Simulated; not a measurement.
**NH₃ (triplet): the correlation ladder at distance H1–H2 along a hydrogen transfer = 0.970 Å, 6-31G**

How much of the correlation energy of NH₃ (triplet) does each wave-function method recover here?

Computed with an electronic-structure code, Gaussian basis. Level: 6-31G, core rule «outside noble gas», up to 1 orbitals frozen.

To be run: UHF; CCSD(T) on ROHF; CCSD(T) on UHF; BCCD(T) on ROHF; CISD; CCSDT(Q) on ROHF; CCSDT(Q) on UHF; CISDTQ; CCSDTQ on ROHF; CCSDTQ on UHF; CASSCF and MRCISD+Q, 4 electrons in 4 orbitals; CASSCF and NEVPT2, 4 electrons in 4 orbitals; CASSCF and MRCISD+Q, 8 electrons in 7 orbitals; CASSCF and NEVPT2, 8 electrons in 7 orbitals; Full CI.

6 further runs of the same task are left out: 6 that didn't finish.

## 1. The system

The geometry derives from fragments relaxed apart (PBE0/def2-TZVP) and kept rigid, so it is no stationary point. A hydrogen atom is moved between rigid fragments.

4 atoms, charge 0, spin multiplicity 3.

Atoms are counted from 1 here; the program's logs count them from 0.

Bond lengths: N3–H4 1.040 Å.

Coordinates:

```xyz
4
H3N
H    -2.1108    0.0594    0.0000
H    -1.1408    0.0594    0.0000
N     0.2002    0.0594    0.0000
H     0.4693   -0.9448    0.0000
```

In the tables R marks a restricted open-shell determinant and U an unrestricted one; 'valence' is the active space of 8 electrons in 7 orbitals; 'pair' is the active space of 4 electrons in 4 orbitals; energies count from the table's Hartree-Fock row.

## 2. UHF

The input, in.yaml:

```yaml
crystal:
  periodic: [false, false, false]
  atoms:
    - {symbol: H, position_ang: [-2.110784, 0.059434, 0.000000]}
    - {symbol: H, position_ang: [-1.140784, 0.059434, 0.000000]}
    - {symbol: N, position_ang: [0.200216, 0.059434, 0.000000]}
    - {symbol: H, position_ang: [0.469298, -0.944792, 0.000000]}
basis:
  gaussian: {orbitals: 6-31G}
magnetization: {spin_polarized: true, initial_magnetization: 2}
hamiltonian: {xc: hf}
output: {orbitals: {seedname: orbitals}}
```

Started as:

```sh
dft run in.yaml --threads 1 --pin off --events-out ev --progress --plain --max-ram 2393MiB
```

Output:

```text
Functional definition: HF
  name "HF"
  cite "Fock, Z. Phys. 61, 126 (1930) doi:10.1007/BF01340294"
  parent pbe
  exchange = exact_x
  correlation = 0
228 factors; integrals over basis functions are off by at most 7.0e-4 eV
mean field evaluation 1: about -1523.5090 eV, gradient 8.9e0 eV
mean field evaluation 2: about -1523.5091 eV, gradient 8.9e0 eV
mean field evaluation 4: about -1524.2431 eV, gradient 1.7e0 eV
mean field evaluation 8: about -1524.2867 eV, gradient 4.8e-4 eV
mean field -1524.28666251 eV, -56.0165016488 hartree, gradient 2.4e-5 eV, S^2 2.060261; 0 other end points of the search recorded, 0 dependent functions left out
reference -1524.28666251 eV, -56.0165016488 hartree; 6, 4 occupied and 9, 11 virtual orbitals, 228 factors
Total energy: -1524.28666251 eV, -56.0165016488 hartree
```

Run time: 0.18 s. Hardware: 1 thread of Intel Xeon Platinum 8259CL at 2.50GHz, shared host.

From the report: ⟨S²⟩ of the determinant 2.060 (pure triplet: 2.00).

## 3. CCSD(T) on ROHF

in.yaml: that of step 2 with these lines changed.

```diff
@@ -9,4 +9,3 @@
   gaussian: {orbitals: 6-31G}
-magnetization: {spin_polarized: true, initial_magnetization: 2}
-hamiltonian: {xc: hf}
-output: {orbitals: {seedname: orbitals}}
+magnetization: {spin_polarized: false, initial_magnetization: 2}
+correlation: {method: ccsd_t, electrons: outside_noble_gas}
```

Launched as before.

Output (excerpt; [...] marks lines left out):

```text
Functional definition: HF
  name "HF"
  cite "Fock, Z. Phys. 61, 126 (1930) doi:10.1007/BF01340294"
  parent pbe
[...]
228 factors; integrals over basis functions are off by at most 7.0e-4 eV
[...]
mean field -1523.92307115 eV, -56.0031399127 hartree, gradient 7.4e-6 eV, S^2 2.000000; 1 other end points of the search recorded, 0 dependent functions left out
[...]
determinant -1523.92307115 eV, -56.0031399127 hartree, with singles and doubles -1527.13213775 eV, -56.1210709349 hartree
determinant -1520.73277085 eV, -55.8858985389 hartree, with singles and doubles -1524.08972917 eV, -56.0092644819 hartree
1 core orbitals not correlated: weight in the atoms' cores, before any rotation towards them, 1.000 or more for the frozen orbitals, at most 0.000 for the correlated occupied ones
reference -1523.92307115 eV, -56.0031399127 hartree; 5, 3 occupied and 9, 11 virtual orbitals, 228 factors
second order -2.36340273 eV of doubles, -0.14359634 eV of singles
cycle   1  -3.20894374 eV  change    1.2e-4 eV  update   1.5e-3
[...]
cycle   7  -3.20936738 eV  change   -7.4e-6 eV  update   6.6e-6
perturbative correction -0.03831946 eV, -0.0014082142 hartree
Total energy: -1527.17075800 eV, -56.1224902028 hartree
```

Wall time 0.42 s (1 thread of Intel Xeon Platinum 8259CL at 2.50GHz, shared host).

From the report: correlation -3.2477 eV; T1 0.047; largest double amplitude 0.08.

## 4. CCSD(T) on UHF

in.yaml: that of step 3 with these lines changed.

```diff
@@ -9,3 +9,3 @@
   gaussian: {orbitals: 6-31G}
-magnetization: {spin_polarized: false, initial_magnetization: 2}
+magnetization: {spin_polarized: true, initial_magnetization: 2}
 correlation: {method: ccsd_t, electrons: outside_noble_gas}
```

Same command.

Output (excerpt; [...] marks lines left out):

```text
Functional definition: HF
  name "HF"
  cite "Fock, Z. Phys. 61, 126 (1930) doi:10.1007/BF01340294"
  parent pbe
[...]
228 factors; integrals over basis functions are off by at most 7.0e-4 eV
[...]
mean field -1524.28666251 eV, -56.0165016488 hartree, gradient 2.9e-6 eV, S^2 2.060261; 1 other end points of the search recorded, 0 dependent functions left out
determinant -1524.28666251 eV, -56.0165016488 hartree, with singles and doubles -1527.13727761 eV, -56.1212598214 hartree
determinant -1521.18099935 eV, -55.9023706325 hartree, with singles and doubles -1524.09961304 eV, -56.0096277075 hartree
1 core orbitals not correlated: weight in the atoms' cores, before any rotation towards them, 1.000 or more for the frozen orbitals, at most 0.000 for the correlated occupied ones
reference -1524.28666251 eV, -56.0165016488 hartree; 5, 3 occupied and 9, 11 virtual orbitals, 228 factors
second order -2.23453324 eV of doubles, -0.00000000 eV of singles
cycle   1  -2.85034803 eV  change    2.7e-4 eV  update   9.6e-4
[...]
cycle   9  -2.85083635 eV  change    1.4e-6 eV  update   4.2e-7
perturbative correction -0.03408918 eV, -0.0012527541 hartree
Total energy: -1527.17158804 eV, -56.1225207064 hartree
```

It took 0.51 s on 1 thread of Intel Xeon Platinum 8259CL at 2.50GHz, shared host.

From the report: ⟨S²⟩ of the determinant 2.060 (pure triplet: 2.00); correlation -2.8849 eV; T1 0.020; largest double amplitude 0.07.

## 5. BCCD(T) on ROHF

in.yaml: that of step 4 with these lines changed.

```diff
@@ -9,3 +9,3 @@
   gaussian: {orbitals: 6-31G}
-magnetization: {spin_polarized: true, initial_magnetization: 2}
-correlation: {method: ccsd_t, electrons: outside_noble_gas}
+magnetization: {spin_polarized: false, initial_magnetization: 2}
+correlation: {method: bccd_t, electrons: outside_noble_gas}
```

Same command.

Output (excerpt; [...] marks lines left out):

```text
Functional definition: HF
  name "HF"
  cite "Fock, Z. Phys. 61, 126 (1930) doi:10.1007/BF01340294"
  parent pbe
[...]
228 factors; integrals over basis functions are off by at most 7.0e-4 eV
[...]
mean field -1523.92307115 eV, -56.0031399127 hartree, gradient 7.4e-6 eV, S^2 2.000000; 1 other end points of the search recorded, 0 dependent functions left out
[...]
determinant -1523.92307115 eV, -56.0031399127 hartree, with singles and doubles -1527.13213775 eV, -56.1210709349 hartree
determinant -1520.73277085 eV, -55.8858985389 hartree, with singles and doubles -1524.08972917 eV, -56.0092644819 hartree
1 core orbitals not correlated: weight in the atoms' cores, before any rotation towards them, 1.000 or more for the frozen orbitals, at most 0.000 for the correlated occupied ones
reference -1523.92307115 eV, -56.0031399127 hartree; 5, 3 occupied and 9, 11 virtual orbitals, 228 factors
second order -2.36340273 eV of doubles, -0.14359634 eV of singles
cycle   1  -3.21756265 eV  change   -8.5e-3 eV  update   1.3e-2
[...]
cycle  10  -3.20694511 eV  change    5.3e-6 eV  update   5.3e-6
perturbative correction -0.04027191 eV, -0.0014799655 hartree
Total energy: -1527.17028818 eV, -56.1224729374 hartree
```

It took 0.54 s on 1 thread of Intel Xeon Platinum 8259CL at 2.50GHz, shared host.

From the report: correlation -3.2472 eV; largest double amplitude 0.07.

## 6. CISD

in.yaml: that of step 5 with these lines changed.

```diff
@@ -10,2 +10,2 @@
 magnetization: {spin_polarized: false, initial_magnetization: 2}
-correlation: {method: bccd_t, electrons: outside_noble_gas}
+correlation: {active_space: {ras: {orbitals: [3, 2, 9], electrons: 8, max_holes: 2, max_particles: 2}, fixed_orbitals: true}}
```

The command is unchanged.

Output:

```text
Functional definition: HF
  name "HF"
  cite "Fock, Z. Phys. 61, 126 (1930) doi:10.1007/BF01340294"
  parent pbe
  exchange = exact_x
  correlation = 0
228 factors; integrals over basis functions are off by at most 7.0e-4 eV
mean field evaluation 1: about -1523.2715 eV, gradient 1.0e1 eV
mean field evaluation 2: about -1523.2710 eV, gradient 1.0e1 eV
mean field evaluation 4: about -1523.8162 eV, gradient 2.0e0 eV
mean field evaluation 8: about -1523.9221 eV, gradient 1.6e-1 eV
mean field -1523.92307115 eV, -56.0031399127 hartree, gradient 7.4e-6 eV, S^2 2.000000; 0 other end points of the search recorded, 0 dependent functions left out
reference -1523.92307115 eV, -56.0031399127 hartree; 6, 4 occupied and 9, 11 virtual orbitals, 228 factors
state -1526.98706942 eV, -56.1157397723 hartree
Total energy: -1526.98706942 eV, -56.1157397723 hartree
```

It took 0.39 s on 1 thread of Intel Xeon Platinum 8259CL at 2.50GHz, shared host.

From the report: 3,900 determinants.

## 7. CCSDT(Q) on ROHF

in.yaml: that of step 6 with these lines changed.

```diff
@@ -10,2 +10,2 @@
 magnetization: {spin_polarized: false, initial_magnetization: 2}
-correlation: {active_space: {ras: {orbitals: [3, 2, 9], electrons: 8, max_holes: 2, max_particles: 2}, fixed_orbitals: true}}
+correlation: {method: ccsdt_q, electrons: outside_noble_gas}
```

The command is unchanged.

Output (excerpt; [...] marks lines left out):

```text
Functional definition: HF
  name "HF"
  cite "Fock, Z. Phys. 61, 126 (1930) doi:10.1007/BF01340294"
  parent pbe
[...]
336 factors; integrals over basis functions are off by at most 6.2e-8 eV
[...]
mean field -1523.92309269 eV, -56.0031407041 hartree, gradient 7.4e-6 eV, S^2 2.000000; 1 other end points of the search recorded, 0 dependent functions left out
[...]
determinant -1523.92309269 eV, -56.0031407041 hartree, with singles and doubles -1527.13215075 eV, -56.1210714128 hartree
determinant -1520.73281204 eV, -55.8859000528 hartree, with singles and doubles -1524.08977341 eV, -56.0092661078 hartree
1 core orbitals not correlated: weight in the atoms' cores, before any rotation towards them, 1.000 or more for the frozen orbitals, at most 0.000 for the correlated occupied ones
reference -1523.92309269 eV, -56.0031407041 hartree; 5, 3 occupied and 9, 11 virtual orbitals, 336 factors
second order -2.36343198 eV of doubles, -0.14359327 eV of singles
cycle   1  -2.90199630 eV  change   -3.9e-1 eV  update   6.6e-2
[...]
cycle  16  -3.25647240 eV  change   -1.5e-7 eV  update   3.1e-7
perturbative correction -0.00468351 eV, -0.0001721158 hartree
Total energy: -1527.18424860 eV, -56.1229859734 hartree
```

It took 2.3 s on 1 thread of Intel Xeon Platinum 8259CL at 2.50GHz, shared host.

From the report: correlation -3.2612 eV; T1 0.047; largest double amplitude 0.09.

## 8. CCSDT(Q) on UHF

in.yaml: that of step 7 with these lines changed.

```diff
@@ -9,3 +9,3 @@
   gaussian: {orbitals: 6-31G}
-magnetization: {spin_polarized: false, initial_magnetization: 2}
+magnetization: {spin_polarized: true, initial_magnetization: 2}
 correlation: {method: ccsdt_q, electrons: outside_noble_gas}
```

The command is unchanged.

Output (excerpt; [...] marks lines left out):

```text
Functional definition: HF
  name "HF"
  cite "Fock, Z. Phys. 61, 126 (1930) doi:10.1007/BF01340294"
  parent pbe
[...]
336 factors; integrals over basis functions are off by at most 6.2e-8 eV
[...]
mean field -1524.28667382 eV, -56.0165020642 hartree, gradient 2.9e-6 eV, S^2 2.060259; 1 other end points of the search recorded, 0 dependent functions left out
determinant -1524.28667382 eV, -56.0165020642 hartree, with singles and doubles -1527.13729017 eV, -56.1212602829 hartree
determinant -1521.18103713 eV, -55.9023720210 hartree, with singles and doubles -1524.09965712 eV, -56.0096293272 hartree
1 core orbitals not correlated: weight in the atoms' cores, before any rotation towards them, 1.000 or more for the frozen orbitals, at most 0.000 for the correlated occupied ones
reference -1524.28667382 eV, -56.0165020642 hartree; 5, 3 occupied and 9, 11 virtual orbitals, 336 factors
second order -2.23456153 eV of doubles, -0.00000000 eV of singles
cycle   1  -2.58323446 eV  change   -3.5e-1 eV  update   5.5e-2
[...]
cycle  16  -2.89379028 eV  change    6.4e-7 eV  update   5.0e-7
perturbative correction -0.00453024 eV, -0.0001664833 hartree
Total energy: -1527.18499434 eV, -56.1230133787 hartree
```

Run time: 2 s. Hardware: 1 thread of Intel Xeon Platinum 8259CL at 2.50GHz, shared host.

From the report: ⟨S²⟩ of the determinant 2.060 (pure triplet: 2.00); correlation -2.8983 eV; T1 0.020; largest double amplitude 0.08.

## 9. CISDTQ

in.yaml: that of step 8 with these lines changed.

```diff
@@ -9,3 +9,3 @@
   gaussian: {orbitals: 6-31G}
-magnetization: {spin_polarized: true, initial_magnetization: 2}
-correlation: {method: ccsdt_q, electrons: outside_noble_gas}
+magnetization: {spin_polarized: false, initial_magnetization: 2}
+correlation: {active_space: {ras: {orbitals: [3, 2, 9], electrons: 8, max_holes: 4, max_particles: 4}, fixed_orbitals: true}}
```

Same command.

Output:

```text
Functional definition: HF
  name "HF"
  cite "Fock, Z. Phys. 61, 126 (1930) doi:10.1007/BF01340294"
  parent pbe
  exchange = exact_x
  correlation = 0
228 factors; integrals over basis functions are off by at most 7.0e-4 eV
mean field evaluation 1: about -1523.2715 eV, gradient 1.0e1 eV
mean field evaluation 2: about -1523.2710 eV, gradient 1.0e1 eV
mean field evaluation 4: about -1523.8162 eV, gradient 2.0e0 eV
mean field evaluation 8: about -1523.9221 eV, gradient 1.6e-1 eV
mean field -1523.92307115 eV, -56.0031399127 hartree, gradient 7.4e-6 eV, S^2 2.000000; 0 other end points of the search recorded, 0 dependent functions left out
reference -1523.92307115 eV, -56.0031399127 hartree; 6, 4 occupied and 9, 11 virtual orbitals, 228 factors
state -1527.18115749 eV, -56.1228723772 hartree
Total energy: -1527.18115749 eV, -56.1228723772 hartree
```

Wall time 1.2 s (1 thread of Intel Xeon Platinum 8259CL at 2.50GHz, shared host).

From the report: 131,936 determinants.

## 10. CCSDTQ on ROHF

in.yaml: that of step 9 with these lines changed.

```diff
@@ -10,2 +10,2 @@
 magnetization: {spin_polarized: false, initial_magnetization: 2}
-correlation: {active_space: {ras: {orbitals: [3, 2, 9], electrons: 8, max_holes: 4, max_particles: 4}, fixed_orbitals: true}}
+correlation: {method: ccsdtq, electrons: outside_noble_gas}
```

Launched as before.

Output (excerpt; [...] marks lines left out):

```text
Functional definition: HF
  name "HF"
  cite "Fock, Z. Phys. 61, 126 (1930) doi:10.1007/BF01340294"
  parent pbe
[...]
336 factors; integrals over basis functions are off by at most 6.2e-8 eV
[...]
mean field -1523.92309269 eV, -56.0031407041 hartree, gradient 7.4e-6 eV, S^2 2.000000; 1 other end points of the search recorded, 0 dependent functions left out
[...]
determinant -1523.92309269 eV, -56.0031407041 hartree, with singles and doubles -1527.13215075 eV, -56.1210714128 hartree
determinant -1520.73281204 eV, -55.8859000528 hartree, with singles and doubles -1524.08977341 eV, -56.0092661078 hartree
1 core orbitals not correlated: weight in the atoms' cores, before any rotation towards them, 1.000 or more for the frozen orbitals, at most 0.000 for the correlated occupied ones
reference -1523.92309269 eV, -56.0031407041 hartree; 5, 3 occupied and 9, 11 virtual orbitals, 336 factors
second order -2.36343198 eV of doubles, -0.14359327 eV of singles
cycle   1  -2.90199632 eV  change   -3.9e-1 eV  update   6.6e-2
[...]
cycle  16  -3.26157576 eV  change    7.4e-7 eV  update   4.1e-7
Total energy: -1527.18466845 eV, -56.1230014024 hartree
```

It took 19 s on 1 thread of Intel Xeon Platinum 8259CL at 2.50GHz, shared host.

From the report: correlation -3.2616 eV; T1 0.047; largest double amplitude 0.09.

## 11. CCSDTQ on UHF

in.yaml: that of step 10 with these lines changed.

```diff
@@ -9,3 +9,3 @@
   gaussian: {orbitals: 6-31G}
-magnetization: {spin_polarized: false, initial_magnetization: 2}
+magnetization: {spin_polarized: true, initial_magnetization: 2}
 correlation: {method: ccsdtq, electrons: outside_noble_gas}
```

The command is unchanged.

Output (excerpt; [...] marks lines left out):

```text
Functional definition: HF
  name "HF"
  cite "Fock, Z. Phys. 61, 126 (1930) doi:10.1007/BF01340294"
  parent pbe
[...]
336 factors; integrals over basis functions are off by at most 6.2e-8 eV
[...]
mean field -1524.28667382 eV, -56.0165020642 hartree, gradient 2.9e-6 eV, S^2 2.060259; 1 other end points of the search recorded, 0 dependent functions left out
determinant -1524.28667382 eV, -56.0165020642 hartree, with singles and doubles -1527.13729017 eV, -56.1212602829 hartree
determinant -1521.18103713 eV, -55.9023720210 hartree, with singles and doubles -1524.09965712 eV, -56.0096293272 hartree
1 core orbitals not correlated: weight in the atoms' cores, before any rotation towards them, 1.000 or more for the frozen orbitals, at most 0.000 for the correlated occupied ones
reference -1524.28667382 eV, -56.0165020642 hartree; 5, 3 occupied and 9, 11 virtual orbitals, 336 factors
second order -2.23456153 eV of doubles, -0.00000000 eV of singles
cycle   1  -2.58323446 eV  change   -3.5e-1 eV  update   5.5e-2
[...]
cycle  17  -2.89877387 eV  change    4.1e-7 eV  update   3.5e-7
Total energy: -1527.18544769 eV, -56.1230300392 hartree
```

It took 18 s on 1 thread of Intel Xeon Platinum 8259CL at 2.50GHz, shared host.

From the report: ⟨S²⟩ of the determinant 2.060 (pure triplet: 2.00); correlation -2.8988 eV; T1 0.020; largest double amplitude 0.08.

## 12. CASSCF and MRCISD+Q, 4 electrons in 4 orbitals

in.yaml: that of step 11 with these lines changed.

```diff
@@ -9,3 +9,3 @@
   gaussian: {orbitals: 6-31G}
-magnetization: {spin_polarized: true, initial_magnetization: 2}
-correlation: {method: ccsdtq, electrons: outside_noble_gas}
+magnetization: {spin_polarized: false, initial_magnetization: 2}
+correlation: {method: fic_mrcisd_q, electrons: outside_noble_gas, active_space: {window: {electrons: 4, orbitals: 4}}}
```

Launched as before.

Output (excerpt; [...] marks lines left out):

```text
Functional definition: HF
  name "HF"
  cite "Fock, Z. Phys. 61, 126 (1930) doi:10.1007/BF01340294"
  parent pbe
[...]
228 factors; integrals over basis functions are off by at most 7.0e-4 eV
[...]
mean field -1523.92307115 eV, -56.0031399127 hartree, gradient 7.4e-6 eV, S^2 2.000000; 0 other end points of the search recorded, 0 dependent functions left out
reference -1523.92307115 eV, -56.0031399127 hartree; 6, 4 occupied and 9, 11 virtual orbitals, 228 factors
state -1524.76508203 eV, -56.0340832416 hartree
contracted CI cycle   1: correlation 0.00000000 eV, 0.0000000000 hartree, residual 1.26e1 eV
contracted CI cycle   2: correlation -2.20798226 eV, -0.0811418516 hartree, residual 2.27e0 eV
contracted CI cycle   3: correlation -2.30028542 eV, -0.0845339299 hartree, residual 6.17e-1 eV
contracted CI cycle   4: correlation -2.30770011 eV, -0.0848064148 hartree, residual 1.79e-1 eV
contracted CI cycle   5: correlation -2.30840933 eV, -0.0848324780 hartree, residual 8.48e-2 eV
contracted CI cycle   6: correlation -2.30857379 eV, -0.0848385221 hartree, residual 3.85e-2 eV
contracted CI cycle   7: correlation -2.30861420 eV, -0.0848400070 hartree, residual 1.86e-2 eV
contracted CI cycle   8: correlation -2.30862209 eV, -0.0848402968 hartree, residual 8.38e-3 eV
contracted CI cycle   9: correlation -2.30862343 eV, -0.0848403463 hartree, residual 3.03e-3 eV
contracted CI cycle  10: correlation -2.30862361 eV, -0.0848403527 hartree, residual 9.42e-4 eV
state -1524.76508203 eV, -56.0340832416 hartree; corrected -1527.16643771 eV, -56.1223314354 hartree
Total energy: -1527.16643771 eV, -56.1223314354 hartree
```

Wall time 0.54 s (1 thread of Intel Xeon Platinum 8259CL at 2.50GHz, shared host).

From the report: 18 determinants; active occupations 1.95, 1.00, 1.00, 0.04.

## 13. CASSCF and NEVPT2, 4 electrons in 4 orbitals

in.yaml: that of step 12 with these lines changed.

```diff
@@ -10,2 +10,2 @@
 magnetization: {spin_polarized: false, initial_magnetization: 2}
-correlation: {method: fic_mrcisd_q, electrons: outside_noble_gas, active_space: {window: {electrons: 4, orbitals: 4}}}
+correlation: {method: sc_nevpt2, electrons: outside_noble_gas, active_space: {window: {electrons: 4, orbitals: 4}}}
```

Launched as before.

Output:

```text
Functional definition: HF
  name "HF"
  cite "Fock, Z. Phys. 61, 126 (1930) doi:10.1007/BF01340294"
  parent pbe
  exchange = exact_x
  correlation = 0
228 factors; integrals over basis functions are off by at most 7.0e-4 eV
mean field evaluation 1: about -1523.2715 eV, gradient 1.0e1 eV
mean field evaluation 2: about -1523.2710 eV, gradient 1.0e1 eV
mean field evaluation 4: about -1523.8162 eV, gradient 2.0e0 eV
mean field evaluation 8: about -1523.9221 eV, gradient 1.6e-1 eV
mean field -1523.92307115 eV, -56.0031399127 hartree, gradient 7.4e-6 eV, S^2 2.000000; 0 other end points of the search recorded, 0 dependent functions left out
reference -1523.92307115 eV, -56.0031399127 hartree; 6, 4 occupied and 9, 11 virtual orbitals, 228 factors
state -1524.76508203 eV, -56.0340832416 hartree
state -1524.76508203 eV, -56.0340832416 hartree; corrected -1526.73949641 eV, -56.1066416317 hartree
Total energy: -1526.73949641 eV, -56.1066416317 hartree
```

Wall time 0.27 s (1 thread of Intel Xeon Platinum 8259CL at 2.50GHz, shared host).

From the report: 18 determinants; active occupations 1.95, 1.00, 1.00, 0.04.

[end of part 1 of 2]
